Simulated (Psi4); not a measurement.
# C2H3FO (acetyl fluoride) at B3LYP/aug-cc-pVDZ

What is the energy change on altering one bond length of C2H3FO (acetyl fluoride) at B3LYP/aug-cc-pVDZ? 

Program for the calculation: Psi4 1.11.

1 further run of the same task is left out (set aside as unsound or not needed).

**Experimental background.**

NIST CCCBDB quotes, for the gas: dipole moment 2.96 D.

How close the calculation comes is told below.

### 1 The molecule

C2H3FO has 7 atoms, charge 0, and is taken as a singlet. As SMILES, `CC(=O)F`. Geometry: relaxed at PBE0-D4/def2-TZVP.

Bond lengths: C1–C2 1.488 Å, C2–O3 1.179 Å, C2–F4 1.351 Å, C1–H5 1.087 Å, C1–H6 1.092 Å, C1–H7 1.092 Å. Angles: C1–C2–O3 129.2°, C1–C2–F4 110.5°, O3–C2–F4 120.2°, C2–C1–H5 109.9°, C2–C1–H6 109.4°, C2–C1–H7 109.4°, H5–C1–H6 110.4°, H5–C1–H7 110.4°, H6–C1–H7 107.3°.

### 2 The energy at B3LYP/aug-cc-pVDZ

c2h3fo.in

```
memory 1.6 GB

molecule system {
  0 1
  C
  C 1 1.487591
  O 2 1.179108 1 129.23661
  F 2 1.351327 3 120.21988 1 -179.99686
  H 1 1.086721 2 109.93339 3 0.00208
  H 1 1.091693 5 110.35991 2 -120.7854
  H 1 1.091703 5 110.35909 6 -118.42866
  symmetry c1
  no_reorient
  no_com
}

set {
  basis aug-cc-pVDZ
  reference rks
  puream true
  e_convergence 1e-09
  d_convergence 1e-08
  scf_type pk
  dft_radial_points 99
  dft_spherical_points 590
}

E, wfn = energy("b3lyp", return_wfn=True)
oeprop(wfn, "DIPOLE", "LOWDIN_CHARGES", "MAYER_INDICES", title="B3LYP")
```

The run is started by

```bash
$ psi4 -i c2h3fo.in -o c2h3fo.out -n 1
```

c2h3fo.out:

```text
[...]
  Running in c1 symmetry.
[...]
  Nuclear repulsion =  119.233290192534483
[...]
  Multiplicity = 1
[...]
  Nalpha       = 16
  Nbeta        = 16
[...]
    Number of basis functions: 119
[...]
   @RKS iter   1:  -252.83032709500128   -2.41879e-01   6.91205e-03 DIIS/ADIIS
[...]
   @RKS iter  12:  -253.13184732424762   -4.26326e-13   1.26374e-09 DIIS
[...]
    Orbital Energies [Eh]
    ---------------------
    Doubly Occupied:
       1A    -24.740215     2A    -19.175421     3A    -10.363825
       4A    -10.223974     5A     -1.262005     6A     -1.093616
       7A     -0.788708     8A     -0.625831     9A     -0.530637
      10A     -0.521719    11A     -0.508873    12A     -0.445367
      13A     -0.438768    14A     -0.409094    15A     -0.386447
      16A     -0.322358
[...]
  @RKS Final Energy:  -253.13184732424762
   => Energetics <=
    Nuclear Repulsion Energy =            119.2332901925344828
    One-Electron Energy =                -583.0537668025315270
    Two-Electron Energy =                 235.7599882557267961
    DFT Exchange-Correlation Energy =     -25.0713589699773536
    Empirical Dispersion Energy =           0.0000000000000000
    VV10 Nonlocal Energy =                  0.0000000000000000
    Total Energy =                       -253.1318473242476159
[...]
 Multipole Moments:
 ------------------------------------------------------------------------------------
     Multipole            Electronic (a.u.)      Nuclear  (a.u.)        Total (a.u.)
 ------------------------------------------------------------------------------------
 L = 1.  Multiply by 2.5417464519 to convert [e a0] to [Debye]
 Dipole X            :          0.0000706           -0.0000884           -0.0000178
 Dipole Y            :          1.6453197           -1.4380426            0.2072771
 Dipole Z            :          4.4203557           -5.5793643           -1.1590086
 Magnitude           :                                                    1.1773975
[...]
```

Run time: 43 s. Hardware: 1 thread of AMD EPYC 7R43 (Zen 3), shared host; peak memory 0.74 GiB.

### 3 The distorted shape at the same level

c2h3fo.xyz

```xyz
7
C2H3FO
C      0.276708     0.254507     0.523683
C     -0.903492     0.205107    -0.380537
O     -2.044012     0.073767    -0.111727
F     -0.519292     0.337087    -1.669357
H     -0.043282     0.147557     1.556703
H      1.180650    -0.783140     0.176830
H      0.801108     1.201867     0.384653
```

c2h3fo_ase.py

```python
import numpy as np
from ase.calculators.psi4 import Psi4
from ase.io import read

atoms = read('c2h3fo.xyz')
calc = Psi4(atoms=atoms, method='b3lyp', basis='aug-cc-pVDZ', memory='1600MB', num_threads=1, charge=0, multiplicity=1, label='psi4-calc')
calc.psi4.set_options({'puream': True, 'e_convergence': 1e-09, 'd_convergence': 1e-08, 'scf_type': 'pk', 'dft_radial_points': 99, 'dft_spherical_points': 590})
atoms.calc = calc

print(f'energy: {atoms.get_potential_energy():.6f} eV')
```

The run is started by

```bash
$ python c2h3fo_ase.py
```

psi4-calc.dat:

```text
[...]
  Running in c1 symmetry.
[...]
  Nuclear repulsion =  118.113740772463501
[...]
  Multiplicity = 1
[...]
  Nalpha       = 16
  Nbeta        = 16
[...]
    Number of basis functions: 119
[...]
   @RKS iter   1:  -252.77816759877251   -2.72487e-01   6.90840e-03 ADIIS/DIIS
[...]
   @RKS iter  12:  -253.09625562061859   -2.47269e-12   3.58866e-09 DIIS
[...]
    Orbital Energies [Eh]
    ---------------------
    Doubly Occupied:
       1A    -24.739786     2A    -19.177484     3A    -10.365857
       4A    -10.249603     5A     -1.261726     6A     -1.095361
       7A     -0.778436     8A     -0.623747     9A     -0.528108
      10A     -0.515764    11A     -0.509240    12A     -0.445876
      13A     -0.412487    14A     -0.406886    15A     -0.379080
      16A     -0.323140
[...]
  @RKS Final Energy:  -253.09625562061859
   => Energetics <=
    Nuclear Repulsion Energy =            118.1137407724635011
    One-Electron Energy =                -580.8431353487719662
    Two-Electron Energy =                 234.6306573419331301
    DFT Exchange-Correlation Energy =     -24.9975183862432822
    Empirical Dispersion Energy =           0.0000000000000000
    VV10 Nonlocal Energy =                  0.0000000000000000
    Total Energy =                       -253.0962556206185923
[...]
 Multipole Moments:
 ------------------------------------------------------------------------------------
     Multipole            Electronic (a.u.)      Nuclear  (a.u.)        Total (a.u.)
 ------------------------------------------------------------------------------------
 L = 1.  Multiply by 2.5417464519 to convert [e a0] to [Debye]
 Dipole X            :         -2.7420017            3.7514996            1.0094979
 Dipole Y            :          0.2912661           -0.1998108            0.0914553
 Dipole Z            :         -3.9095078            4.4558681            0.5463603
 Magnitude           :                                                    1.1515033
[...]
```

On the terminal:

```text
energy: -6887.099913 eV
```

Run time: 43 s. Hardware: 1 thread of AMD EPYC 7R43 (Zen 3), shared host; peak memory 0.76 GiB.

### 4 Results

At B3LYP/aug-cc-pVDZ:

| quantity | value |
| --- | --- |
| first shape: total energy | -253.13185 Eh |
| first shape: dipole moment | 2.99 D |
| first shape: HOMO energy | -8.77 eV |
| first shape: LUMO energy | -0.81 eV |
| first shape: HOMO–LUMO gap | 7.96 eV |
| distorted shape: total energy | -253.09626 Eh |
| distorted shape: dipole moment | 2.93 D |
| distorted shape: HOMO energy | -8.79 eV |
| distorted shape: LUMO energy | -1.41 eV |
| distorted shape: HOMO–LUMO gap | 7.38 eV |
| energy change with the C1–H6 bond stretched from 1.092 to 1.419 Å | 0.968 eV |

What this shows: With the C1–H6 bond stretched from 1.092 to 1.419 Å the energy rises by 0.97 eV (22.3 kcal/mol). The first shape isn't relaxed at this level, so the change isn't measured from a minimum. The measured dipole moment is 2.96 D (NIST CCCBDB); the computed value is 0.03 D (1.1 %) too high.
